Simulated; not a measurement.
# SiNH₄ radical: single points off equilibrium

How do the functionals fare away from a minimum? The structure is a structure displaced at random from a GFN2-xTB minimum.

Computed with an electronic-structure code, Gaussian basis. Level: single points in def2-TZVPP.

Cores are frozen in the correlated methods. Orbitals are unrestricted.

## (1) The starting structure

SMILES `N[SiH2]`, 6 atoms, charge 0, spin multiplicity 2.

Atoms are counted from 1 here; the program's logs count them from 0.

Bond lengths: N1–Si2 1.724 Å, N1–H3 0.950 Å, N1–H4 1.049 Å, Si2–H5 1.488 Å, Si2–H6 1.439 Å. Angles: Si2–N1–H3 118.7°, Si2–N1–H4 115.5°, H3–N1–H4 109.3°, N1–Si2–H5 107.6°, N1–Si2–H6 107.6°, H5–Si2–H6 114.9°.

Coordinates:

```xyz
6
H4NSi
N    -0.12620   -0.85140   -0.02020
Si    0.24900    0.82460    0.12420
H     0.50910   -1.42770   -0.42940
H    -0.49780   -1.30720    0.84890
H     0.65730    1.31090   -1.22130
H    -0.90200    1.48210    0.68350
```

## (2) CCSD(T)/def2-TZVPP

The input, run/in.yaml:

```yaml
crystal:
  periodic: [false, false, false]
  atoms:
    - {symbol: N, position_ang: [-0.126200, -0.851400, -0.020200]}
    - {symbol: Si, position_ang: [0.249000, 0.824600, 0.124200]}
    - {symbol: H, position_ang: [0.509100, -1.427700, -0.429400]}
    - {symbol: H, position_ang: [-0.497800, -1.307200, 0.848900]}
    - {symbol: H, position_ang: [0.657300, 1.310900, -1.221300]}
    - {symbol: H, position_ang: [-0.902000, 1.482100, 0.683500]}
basis:
  gaussian: {orbitals: def2-TZVPP}
magnetization: {spin_polarized: true, initial_magnetization: 1}
correlation: {method: ccsd_t}
scf: {omitted_lower_state_checks: [cluster_reference]}
output: {forces: true}
```

The command line of these runs was not kept.

The log of the run, cut to the lines that bear on the results:

```text
Functional definition: HF
  name "HF"
  cite "Fock, Z. Phys. 61, 126 (1930) doi:10.1007/BF01340294"
  parent pbe
[...]
736 factors; integrals over basis functions are off by at most 9.6e-4 eV
[...]
mean field -9407.61341963 eV, -345.7234164619 hartree, gradient 1.4e-6 eV, S^2 0.755972; 0 other end points of the search recorded, 0 dependent functions left out
6 core orbitals not correlated: weight in the atoms' cores, before any rotation towards them, 1.000 or more for the frozen orbitals, at most 0.000 for the correlated occupied ones
reference -9407.61341963 eV, -345.7234164619 hartree; 7, 6 occupied and 116, 117 virtual orbitals, 736 factors
second order -8.87802904 eV of doubles, -0.00000000 eV of singles
cycle   1  -9.31214341 eV  change   -4.3e-1 eV  update   6.6e-2
[...]
cycle  12  -9.62312555 eV  change    2.0e-6 eV  update   2.6e-6
perturbative correction -0.33527409 eV, -0.0123210955 hartree
[...]
Total energy: -9417.57181927 eV, -346.0893808987 hartree
Atom 0 at    -0.126200    -0.851400    -0.020200 Å, force    -2.719819     0.948976     2.752464 eV/Å
Atom 1 at     0.249000     0.824600     0.124200 Å, force     1.006591    -0.138056    -0.210072 eV/Å
Atom 2 at     0.509100    -1.427700    -0.429400 Å, force     2.126140    -1.983216    -1.435312 eV/Å
Atom 3 at    -0.497800    -1.307200     0.848900 Å, force     0.498719     0.636378    -1.331643 eV/Å
Atom 4 at     0.657300     1.310900    -1.221300 Å, force    -0.155953     0.062735     0.022041 eV/Å
Atom 5 at    -0.902000     1.482100     0.683500 Å, force    -0.755678     0.473182     0.202523 eV/Å
Dipole moment:     0.055685    -0.262085     0.105300 e Å
Checks for a lower state left out: cluster_reference
```

It took 43 s on 4 threads, shared host; peak memory 2.3 GiB.

## (3) PBE0-D4/def2-TZVPP

run/in.yaml, as its differences from that of step 2:

```diff
@@ -12,4 +12,3 @@
 magnetization: {spin_polarized: true, initial_magnetization: 1}
-correlation: {method: ccsd_t}
-scf: {omitted_lower_state_checks: [cluster_reference]}
-output: {forces: true}
+hamiltonian: {xc: pbe0, dispersion: d4}
+output: {forces: true, orbitals: {seedname: orbitals}}
```

The log in run was not kept; the run's report gives a total energy of -9427.671809 eV.

Wall time 1 s (4 threads, shared host); peak memory 0.21 GiB.

## (4) wB97M-V/def2-TZVPP

run/in.yaml, as its differences from that of step 3:

```diff
@@ -12,3 +12,3 @@
 magnetization: {spin_polarized: true, initial_magnetization: 1}
-hamiltonian: {xc: pbe0, dispersion: d4}
-output: {forces: true, orbitals: {seedname: orbitals}}
+hamiltonian: {xc: {name: wB97M-V}}
+output: {forces: true}
```

The log in run was not kept; the run's report gives a total energy of -9431.231582 eV.

Run time: 3.4 s. Hardware: 4 threads, shared host; peak memory 0.33 GiB.

## (5) r2SCAN-D4/def2-TZVPP

run/in.yaml, as its differences from that of step 4:

```diff
@@ -12,3 +12,3 @@
 magnetization: {spin_polarized: true, initial_magnetization: 1}
-hamiltonian: {xc: {name: wB97M-V}}
+hamiltonian: {xc: r2scan, dispersion: d4}
 output: {forces: true}
```

The log of the run, cut to the lines that bear on the results:

```text
Functional definition: r2SCAN
  name "r2SCAN"
  cite "Furness, Kaplan, Ning, Perdew & Sun, J. Phys. Chem. Lett. 11, 8208 (2020) doi:10.1021/acs.jpclett.0c02405"
  cite "Furness, Kaplan, Ning, Perdew & Sun, J. Phys. Chem. Lett. 11, 9248 (2020) doi:10.1021/acs.jpclett.0c03077"
  parent r2scan
[...]
679 factors; their error is unknown
[...]
mean field -9431.18391866 eV, -346.5896163247 hartree, gradient 6.9e-5 eV, S^2 0.754190; 0 other end points of the search recorded, 0 dependent functions left out
[...]
reference -9431.18393126 eV, -346.5896167879 hartree; 13, 12 occupied and 116, 117 virtual orbitals, 679 factors
Total energy: -9431.20099031 eV, -346.5902436964 hartree
Atom 0 at    -0.126200    -0.851400    -0.020200 Å, force    -2.672451     1.090202     2.754561 eV/Å
Atom 1 at     0.249000     0.824600     0.124200 Å, force     1.041891    -0.302516    -0.157632 eV/Å
Atom 2 at     0.509100    -1.427700    -0.429400 Å, force     2.114401    -1.986559    -1.438093 eV/Å
Atom 3 at    -0.497800    -1.307200     0.848900 Å, force     0.484473     0.617861    -1.322287 eV/Å
Atom 4 at     0.657300     1.310900    -1.221300 Å, force    -0.148719     0.082519    -0.053629 eV/Å
Atom 5 at    -0.902000     1.482100     0.683500 Å, force    -0.819594     0.498492     0.217080 eV/Å
Dipole moment:     0.043243    -0.291695     0.098911 e Å
```

Wall time 2 s (4 threads, shared host); peak memory 0.18 GiB.

## (6) PBE-D4/def2-TZVPP

run/in.yaml, as its differences from that of step 5:

```diff
@@ -12,3 +12,3 @@
 magnetization: {spin_polarized: true, initial_magnetization: 1}
-hamiltonian: {xc: r2scan, dispersion: d4}
+hamiltonian: {xc: pbe, dispersion: d4}
 output: {forces: true}
```

The log in run was not kept; the run's report gives a total energy of -9426.753798 eV.

Run time: 0.85 s. Hardware: 4 threads, shared host; peak memory 0.14 GiB.

## (7) HSE06-D4/def2-TZVPP

run/in.yaml, as its differences from that of step 6:

```diff
@@ -12,3 +12,3 @@
 magnetization: {spin_polarized: true, initial_magnetization: 1}
-hamiltonian: {xc: pbe, dispersion: d4}
+hamiltonian: {xc: hse06, dispersion: d4}
 output: {forces: true}
```

The log of the run, cut to the lines that bear on the results:

```text
Functional definition: HSE06
  name "HSE06"
  cite "Heyd, Scuseria & Ernzerhof, J. Chem. Phys. 118, 8207 (2003) doi:10.1063/1.1564060"
  cite "Krukau, Vydrov, Izmaylov & Scuseria, J. Chem. Phys. 125, 224106 (2006) doi:10.1063/1.2404663"
  cite "Heyd & Scuseria, J. Chem. Phys. 120, 7274 (2004) doi:10.1063/1.1668634"
  cite "Ernzerhof & Perdew, J. Chem. Phys. 109, 3313 (1998) doi:10.1063/1.476928"
  cite "Perdew, Burke & Ernzerhof, Phys. Rev. Lett. 77, 3865 (1996) doi:10.1103/PhysRevLett.77.3865"
[... 1 set-up line as earlier in the session ...]
[...]
  # The whole range is PBE's own exchange, as in plane waves. The composition of these papers is wPBEh.
[...]
682 factors; their error is unknown
70 factors; integrals over basis functions are off by at most 1.5e-6 eV
[...]
mean field -9427.34175494 eV, -346.4484194122 hartree, gradient 8.8e-5 eV, S^2 0.752895; 0 other end points of the search recorded, 0 dependent functions left out
[...]
reference -9427.34178958 eV, -346.4484206852 hartree; 13, 12 occupied and 116, 117 virtual orbitals, 682 factors
Total energy: -9427.39984916 eV, -346.4505543355 hartree
Atom 0 at    -0.126200    -0.851400    -0.020200 Å, force    -2.665841     1.092633     2.825617 eV/Å
Atom 1 at     0.249000     0.824600     0.124200 Å, force     1.035116    -0.377762    -0.168855 eV/Å
Atom 2 at     0.509100    -1.427700    -0.429400 Å, force     2.110796    -1.969514    -1.449164 eV/Å
Atom 3 at    -0.497800    -1.307200     0.848900 Å, force     0.496339     0.656936    -1.372535 eV/Å
Atom 4 at     0.657300     1.310900    -1.221300 Å, force    -0.134147     0.088165    -0.072175 eV/Å
Atom 5 at    -0.902000     1.482100     0.683500 Å, force    -0.842262     0.509543     0.237112 eV/Å
Dipole moment:     0.046057    -0.278498     0.100485 e Å
```

Run time: 1.2 s. Hardware: 4 threads, shared host; peak memory 0.22 GiB.

## (8) LC-wPBE/def2-TZVPP

run/in.yaml, as its differences from that of step 7:

```diff
@@ -12,3 +12,3 @@
 magnetization: {spin_polarized: true, initial_magnetization: 1}
-hamiltonian: {xc: hse06, dispersion: d4}
+hamiltonian: {xc: {name: LC-wPBE}}
 output: {forces: true}
```

The log in run was not kept; the run's report gives a total energy of -9429.407198 eV.

Run time: 1.2 s. Hardware: 4 threads, shared host; peak memory 0.16 GiB.

## (9) Side by side

```csv
method,RMS force component (eV/Å),RMS error against CCSD(T) (eV/Å),angle to CCSD(T) forces (°),dipole (D)
CCSD(T),1.307,reference,reference,1.38
PBE0-D4,1.324,0.080,3.4,1.44
wB97M-V,1.303,0.042,1.8,1.45
r2SCAN-D4,1.312,0.060,2.6,1.49
PBE-D4,1.362,0.168,6.8,1.52
HSE06-D4,1.325,0.079,3.3,1.44
LC-wPBE,1.331,0.118,5.0,1.37
```

Energy less the free neutral atoms in their ground states at the same level (atoms from separate runs):

Differences are taken before rounding.

| method | rung | energy less atoms (eV) | from CCSD(T) (eV) |
| --- | --- | --- | --- |
| PBE-D4 | GGA | -18.322 | -0.730 |
| r2SCAN-D4 | meta-GGA | -18.184 | -0.592 |
| PBE0-D4 | hybrid | -18.044 | -0.452 |
| HSE06-D4 | screened hybrid | -18.057 | -0.465 |
| LC-wPBE | range-separated hybrid | -18.050 | -0.457 |
| wB97M-V | range-separated hybrid | -18.227 | -0.634 |
| Hartree-Fock | wavefunction | -12.805 | +4.787 |
| MP2 | wavefunction | -17.577 | +0.015 |
| CCSD | wavefunction | -17.386 | +0.206 |
| CCSD(T) | wavefunction | -17.592 | 0 |

What each level took, beside its miss in the forces (shared host):

```csv
method,time,RMS force error (eV/Å)
CCSD(T),43 s,0
PBE0-D4,1 s,0.080
wB97M-V,3.4 s,0.042
r2SCAN-D4,2 s,0.060
PBE-D4,0.85 s,0.168
HSE06-D4,1.2 s,0.079
LC-wPBE,1.2 s,0.118
```

## (10) What came out

| quantity | value |
| --- | --- |
| energy less free atoms, CCSD(T)/def2-TZVPP | -17.592 eV |
| RMS force component | 1.303 to 1.362 eV/Å over the methods |
| RMS force error | PBE0-D4 0.080, wB97M-V 0.042, r2SCAN-D4 0.060, PBE-D4 0.168, HSE06-D4 0.079, LC-wPBE 0.118 eV/Å |
| HOMO and LUMO, PBE0-D4 | -5.19 and -1.56 eV |
| T1 diagnostic | 0.015 |

In words: Against CCSD(T) the functionals' energies less atoms differ by -0.730 to -0.452 eV, PBE-D4 by -0.730 eV. CCSD(T) in triple zeta still lacks some correlation energy of the bonds, so part of these gaps is its own basis error and they don't rank the functionals. On forces the order runs from wB97M-V to PBE-D4. Frozen-core CCSD(T) forces in triple zeta carry basis errors of their own, and this is one geometry, so small gaps rank nothing.
